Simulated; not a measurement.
# BN2 (quartet): correlated methods under varied settings

What do other methods and options give for BN2 (quartet) at this geometry, and how long do they take?

Program: an electronic-structure code, Gaussian basis. Level of theory: the settings change from run to run. These are calculated values, not measurements.

36 further runs of the same task are left out: 12 for a known fault of the program, 12 that didn't finish, 12 set aside as unsound or not needed.

**1. What is computed**

The geometry is a PBE0/def2-TZVP stationary point (not a proven minimum).

3 atoms, charge 0, spin multiplicity 4.

Atoms are counted from 1 here; the program's logs count them from 0.

Bond lengths: B1–N2 1.314 Å, N2–N3 1.170 Å. Angles: B1–N2–N3 180.0°.

**2. CCSD(T) on UHF/cc-pVDZ**

File in.yaml:

```yaml
crystal:
  periodic: [false, false, false]
  atoms:
    - {symbol: B, position_ang: [0.000000, 0.000000, 1.266000]}
    - {symbol: N, position_ang: [0.000000, 0.000000, -0.048200]}
    - {symbol: N, position_ang: [0.000000, 0.000000, -1.217800]}
basis:
  gaussian: {orbitals: cc-pVDZ, point_charges: [{charge: 0.50, position_ang: [2.702, 0.206, 0.952]}]}
magnetization: {spin_polarized: true, initial_magnetization: 3}
correlation: {method: ccsd_t, electrons: valence, diis_vectors: 1}
accuracy: high
```

Started as:

```console
dft run in.yaml --threads 1 --pin off --events-out ev --progress --plain --max-ram 2393MiB
```

Output:

```text
Functional definition: HF
  name "HF"
  cite "Fock, Z. Phys. 61, 126 (1930) doi:10.1007/BF01340294"
  parent pbe
  exchange = exact_x
  correlation = 0
840 factors; integrals over basis functions are off by at most 3.2e-9 eV
mean field evaluation 1: about -3628.2450 eV, gradient 1.8e1 eV
mean field evaluation 2: about -3628.3943 eV, gradient 1.8e1 eV
mean field evaluation 4: about -3631.7773 eV, gradient 5.1e0 eV
mean field evaluation 8: about -3632.5787 eV, gradient 7.7e-1 eV
mean field evaluation 16: about -3632.6149 eV, gradient 2.7e-8 eV
mean field evaluation 32: about -3625.7953 eV, gradient 1.5e1 eV
mean field evaluation 64: about -3627.4584 eV, gradient 9.8e-1 eV
mean field evaluation 96: about -3627.3451 eV, gradient 9.7e-3 eV
mean field evaluation 128: about -3630.8329 eV, gradient 5.2e0 eV
mean field -3632.61490885 eV, -133.4961356253 hartree, gradient 5.5e-8 eV, S^2 4.007638; 0 other end points of the search recorded, 0 dependent functions left out
3 core orbitals not correlated: weight in the atoms' cores, before any rotation towards them, 1.000 or more for the frozen orbitals, at most 0.000 for the correlated occupied ones
reference -3632.61490885 eV, -133.4961356253 hartree; 8, 5 occupied and 31, 34 virtual orbitals, 840 factors
second order -8.28527996 eV of doubles, -0.00000000 eV of singles
cycle   1  -8.53062819 eV  change   -2.5e-1 eV  update   9.8e-2
cycle   2  -8.96778030 eV  change   -4.4e-1 eV  update   4.5e-2
cycle   3  -9.05435462 eV  change   -8.7e-2 eV  update   3.0e-2
cycle   4  -9.15869010 eV  change   -1.0e-1 eV  update   1.3e-2
cycle   5  -9.15900102 eV  change   -3.1e-4 eV  update   7.9e-3
cycle   6  -9.17374699 eV  change   -1.5e-2 eV  update   4.1e-3
cycle   7  -9.17443733 eV  change   -6.9e-4 eV  update   3.1e-3
cycle   8  -9.17899534 eV  change   -4.6e-3 eV  update   2.1e-3
cycle   9  -9.18125755 eV  change   -2.3e-3 eV  update   1.5e-3
cycle  10  -9.18317583 eV  change   -1.9e-3 eV  update   9.6e-4
cycle  11  -9.18384301 eV  change   -6.7e-4 eV  update   6.8e-4
cycle  12  -9.18461670 eV  change   -7.7e-4 eV  update   4.9e-4
cycle  13  -9.18520689 eV  change   -5.9e-4 eV  update   3.5e-4
cycle  14  -9.18563630 eV  change   -4.3e-4 eV  update   2.4e-4
cycle  15  -9.18580428 eV  change   -1.7e-4 eV  update   1.6e-4
cycle  16  -9.18594853 eV  change   -1.4e-4 eV  update   1.1e-4
cycle  17  -9.18606247 eV  change   -1.1e-4 eV  update   8.2e-5
cycle  18  -9.18616486 eV  change   -1.0e-4 eV  update   5.8e-5
cycle  19  -9.18621016 eV  change   -4.5e-5 eV  update   3.8e-5
cycle  20  -9.18624072 eV  change   -3.1e-5 eV  update   2.6e-5
cycle  21  -9.18626201 eV  change   -2.1e-5 eV  update   1.9e-5
cycle  22  -9.18628446 eV  change   -2.2e-5 eV  update   1.4e-5
cycle  23  -9.18629692 eV  change   -1.2e-5 eV  update   9.3e-6
cycle  24  -9.18630431 eV  change   -7.4e-6 eV  update   6.3e-6
cycle  25  -9.18630863 eV  change   -4.3e-6 eV  update   4.4e-6
cycle  26  -9.18631301 eV  change   -4.4e-6 eV  update   3.3e-6
cycle  27  -9.18631639 eV  change   -3.4e-6 eV  update   2.3e-6
cycle  28  -9.18631835 eV  change   -2.0e-6 eV  update   1.5e-6
cycle  29  -9.18631934 eV  change   -9.9e-7 eV  update   1.0e-6
cycle  30  -9.18632020 eV  change   -8.6e-7 eV  update   7.6e-7
cycle  31  -9.18632086 eV  change   -6.7e-7 eV  update   5.5e-7
cycle  32  -9.18632142 eV  change   -5.6e-7 eV  update   3.8e-7
cycle  33  -9.18632167 eV  change   -2.4e-7 eV  update   2.5e-7
cycle  34  -9.18632185 eV  change   -1.9e-7 eV  update   1.8e-7
cycle  35  -9.18632199 eV  change   -1.4e-7 eV  update   1.3e-7
cycle  36  -9.18632210 eV  change   -1.0e-7 eV  update   9.6e-8
cycle  37  -9.18632226 eV  change   -1.6e-7 eV  update   6.5e-8
cycle  38  -9.18632228 eV  change   -2.5e-8 eV  update   4.9e-8
cycle  39  -9.18632230 eV  change   -2.0e-8 eV  update   9.4e-8
cycle  40  -9.18632234 eV  change   -3.4e-8 eV  update   3.2e-8
cycle  41  -9.18632235 eV  change   -1.4e-8 eV  update   1.5e-8
cycle  42  -9.18632237 eV  change   -1.8e-8 eV  update   8.8e-9
cycle  43  -9.18632238 eV  change   -7.7e-9 eV  update   4.8e-9
cycle  44  -9.18632238 eV  change   -5.0e-9 eV  update   2.0e-9
cycle  45  -9.18632238 eV  change  -2.9e-10 eV  update  8.5e-10
perturbative correction -0.36081430 eV, -0.0132596810 hartree
Total energy: -3642.16204553 eV, -133.8469864271 hartree
```

Run time: 11 s. Hardware: 1 thread of AMD EPYC, shared host.

From the report: ⟨S²⟩ of the determinant 4.008 (pure quartet: 3.75); correlation -9.5471 eV; T1 0.041; largest double amplitude 0.07.

**3. NEVPT2(3,5)/cc-pVDZ**

File in.yaml:

```yaml
crystal:
  periodic: [false, false, false]
  atoms:
    - {symbol: B, position_ang: [0.000000, 0.000000, 1.266000]}
    - {symbol: N, position_ang: [0.000000, 0.000000, -0.048200]}
    - {symbol: N, position_ang: [0.000000, 0.000000, -1.217800]}
basis:
  gaussian: {orbitals: cc-pVDZ}
magnetization: {spin_polarized: false, initial_magnetization: 3}
correlation: {method: sc_nevpt2, electrons: valence, active_space: {window: {electrons: 3, orbitals: 5}}}
```

Same command.

Output:

```text
Functional definition: HF
  name "HF"
  cite "Fock, Z. Phys. 61, 126 (1930) doi:10.1007/BF01340294"
  parent pbe
  exchange = exact_x
  correlation = 0
409 factors; integrals over basis functions are off by at most 1.0e-3 eV
mean field evaluation 1: about -3628.8368 eV, gradient 1.8e1 eV
mean field evaluation 2: about -3628.9978 eV, gradient 1.8e1 eV
mean field evaluation 4: about -3631.3925 eV, gradient 3.5e0 eV
mean field evaluation 8: about -3631.4863 eV, gradient 7.2e-1 eV
mean field evaluation 16: about -3631.4905 eV, gradient 2.7e-4 eV
mean field evaluation 32: about -3631.4330 eV, gradient 6.5e-1 eV
mean field -3631.49048339 eV, -133.4548137518 hartree, gradient 9.6e-7 eV, S^2 3.750000; 4 other end points of the search recorded, 0 dependent functions left out
reference -3631.49048339 eV, -133.4548137518 hartree; 11, 8 occupied and 31, 34 virtual orbitals, 409 factors
state -3632.00058308 eV, -133.4735595699 hartree
state -3632.00058308 eV, -133.4735595699 hartree; corrected -3641.37506691 eV, -133.8180654962 hartree
Total energy: -3641.37506691 eV, -133.8180654962 hartree
```

It took 1.9 s on 1 thread of AMD EPYC, shared host.

From the report: 4 determinants; active occupations 1.00, 0.97, 0.97, 0.03, 0.03.

**4. BCCD/cc-pVDZ**

File in.yaml:

```yaml
crystal:
  periodic: [false, false, false]
  atoms:
    - {symbol: B, position_ang: [0.000000, 0.000000, 1.266000]}
    - {symbol: N, position_ang: [0.000000, 0.000000, -0.048200]}
    - {symbol: N, position_ang: [0.000000, 0.000000, -1.217800]}
basis:
  gaussian: {orbitals: cc-pVDZ, fitting: {mean_field: def2-universal-jkfit}}
magnetization: {spin_polarized: false, initial_magnetization: 3}
hamiltonian: {xc: {name: PBE0}}
correlation: {method: bccd, electrons: outside_noble_gas}
accuracy: high
output: {forces: true}
```

Launched as before.

Output:

```text
Functional definition: PBE0
  name "PBE0"
  cite "Adamo & Barone, J. Chem. Phys. 110, 6158 (1999) doi:10.1063/1.478522"
  cite "Perdew, Burke & Ernzerhof, Phys. Rev. Lett. 77, 3865 (1996) doi:10.1103/PhysRevLett.77.3865"
  parent pbe
  parameter a = 0.25
  parameter kappa = 0.804
  parameter beta = 0.06672455060314922
  exchange = (1 - a)*pbe_x(kappa = kappa, mu = beta*pi^2/3) + a*exact_x
  correlation = pbe_c(beta = beta)
229 factors; integrals over basis functions are off by at most 3.8e-2 eV
mean field evaluation 1: about -3644.4742 eV, gradient 3.0e1 eV
mean field evaluation 2: about -3644.4754 eV, gradient 3.0e1 eV
mean field evaluation 4: about -3644.7724 eV, gradient 3.0e1 eV
mean field evaluation 8: about -3647.5030 eV, gradient 2.9e-1 eV
mean field evaluation 16: about -3647.5037 eV, gradient 3.2e-7 eV
mean field -3647.50371966 eV, -134.0432893307 hartree, gradient 2.9e-8 eV, S^2 3.750000; 0 other end points of the search recorded, 0 dependent functions left out
3 core orbitals not correlated: weight in the atoms' cores, before any rotation towards them, 1.000 or more for the frozen orbitals, at most 0.000 for the correlated occupied ones
reference -3631.25956869 eV, -133.4463277933 hartree; 8, 5 occupied and 31, 34 virtual orbitals, 229 factors
second order -10.18789459 eV of doubles, -0.52478133 eV of singles
cycle   1  -9.98205392 eV  change    7.4e-1 eV  update   1.0e-1
cycle   2  -10.35518803 eV  change   -3.7e-1 eV  update   4.3e-2
cycle   3  -10.43980902 eV  change   -8.5e-2 eV  update   1.8e-2
cycle   4  -10.45232194 eV  change   -1.3e-2 eV  update   9.5e-3
cycle   5  -10.44711195 eV  change    5.2e-3 eV  update   4.0e-3
cycle   6  -10.44550490 eV  change    1.6e-3 eV  update   1.6e-3
cycle   7  -10.44500414 eV  change    5.0e-4 eV  update   9.5e-4
cycle   8  -10.44504832 eV  change   -4.4e-5 eV  update   4.9e-4
cycle   9  -10.44519967 eV  change   -1.5e-4 eV  update   2.0e-4
cycle  10  -10.44519724 eV  change    2.4e-6 eV  update   8.3e-5
cycle  11  -10.44519809 eV  change   -8.5e-7 eV  update   2.7e-5
cycle  12  -10.44522277 eV  change   -2.5e-5 eV  update   1.2e-5
cycle  13  -10.44522821 eV  change   -5.4e-6 eV  update   5.1e-6
cycle  14  -10.44523329 eV  change   -5.1e-6 eV  update   2.1e-6
cycle  15  -10.44523349 eV  change   -2.0e-7 eV  update   9.6e-7
cycle  16  -10.44523346 eV  change    3.3e-8 eV  update   4.4e-7
cycle  17  -10.44523337 eV  change    9.2e-8 eV  update   1.8e-7
cycle  18  -10.44523339 eV  change   -2.5e-8 eV  update   8.2e-8
cycle  19  -10.44523343 eV  change   -4.0e-8 eV  update   3.9e-8
cycle  20  -10.44523378 eV  change   -3.5e-7 eV  update   7.1e-8
cycle  21  -10.44523374 eV  change    4.3e-8 eV  update   2.1e-8
cycle  22  -10.44523376 eV  change   -2.0e-8 eV  update   9.1e-9
cycle  23  -10.44523375 eV  change    3.1e-9 eV  update   3.4e-9
cycle  24  -10.44523375 eV  change    1.7e-9 eV  update   1.3e-9
cycle  25  -10.44523375 eV  change  -5.8e-10 eV  update  6.0e-10
the calculation of the forces begins
mean field evaluation 32: about -3647.5037 eV, gradient 2.9e-8 eV
Total energy: -3641.70480244 eV, -133.8301830536 hartree
Atom 0 at     0.000000     0.000000     1.266000 Å, force     0.000000     0.000000     1.246133 eV/Å
Atom 1 at     0.000000     0.000000    -0.048200 Å, force    -0.000000    -0.000000     0.336156 eV/Å
Atom 2 at     0.000000     0.000000    -1.217800 Å, force    -0.000000     0.000000    -1.582289 eV/Å
Dipole moment:    -0.000000    -0.000000     0.210046 e Å
```

It took 20 s on 1 thread of AMD EPYC, shared host.

From the report: correlation -10.4452 eV; largest double amplitude 0.07.

**5. HF/6-31G**

File in.yaml:

```yaml
crystal:
  periodic: [false, false, false]
  atoms:
    - {symbol: B, position_ang: [0.000000, 0.000000, 1.266000]}
    - {symbol: N, position_ang: [0.000000, 0.000000, -0.048200]}
    - {symbol: N, position_ang: [0.000000, 0.000000, -1.217800]}
basis:
  gaussian: {orbitals: 6-31G, point_charges: [{charge: 1.00, position_ang: [4.696, 0.763, -0.620]}]}
magnetization: {spin_polarized: true, initial_magnetization: 3}
hamiltonian: {xc: hf}
accuracy: high
scf: {lower_state_search: off}
output: {forces: true, orbitals: {seedname: orbitals}}
```

Same command.

Output:

```text
Functional definition: HF
  name "HF"
  cite "Fock, Z. Phys. 61, 126 (1930) doi:10.1007/BF01340294"
  parent pbe
  exchange = exact_x
  correlation = 0
these checks for a lower state are left out or cut short: stability, starts, cluster_reference, orbital_swaps, neighbouring_geometries, increment
637 factors; integrals over basis functions are off by at most 4.2e-9 eV
mean field evaluation 1: about -3625.7107 eV, gradient 2.0e1 eV
mean field evaluation 2: about -3625.9999 eV, gradient 2.0e1 eV
mean field evaluation 4: about -3629.8575 eV, gradient 5.0e0 eV
mean field evaluation 8: about -3630.6489 eV, gradient 1.3e-1 eV
mean field evaluation 16: about -3630.6704 eV, gradient 1.8e-5 eV
mean field -3630.67037094 eV, -133.4246751754 hartree, gradient 3.1e-8 eV, S^2 3.989936; 0 other end points of the search recorded, 0 dependent functions left out
the calculation of the forces begins
reference -3630.67037094 eV, -133.4246751754 hartree; 11, 8 occupied and 16, 19 virtual orbitals, 637 factors
Total energy: -3630.67037094 eV, -133.4246751754 hartree
Atom 0 at     0.000000     0.000000     1.266000 Å, force    -0.093142    -0.015134    -1.179413 eV/Å
Atom 1 at     0.000000     0.000000    -0.048200 Å, force     0.076235     0.012387     5.150782 eV/Å
Atom 2 at     0.000000     0.000000    -1.217800 Å, force     0.027097     0.004403    -3.939795 eV/Å
Dipole moment:    -0.059238    -0.009625     0.313930 e Å
Checks for a lower state left out: stability, starts, cluster_reference, orbital_swaps, neighbouring_geometries, increment
```

It took 1.2 s on 1 thread of AMD EPYC, shared host.

From the report: ⟨S²⟩ of the determinant 3.990 (pure quartet: 3.75).

(Part 1 of 2 ends here.)
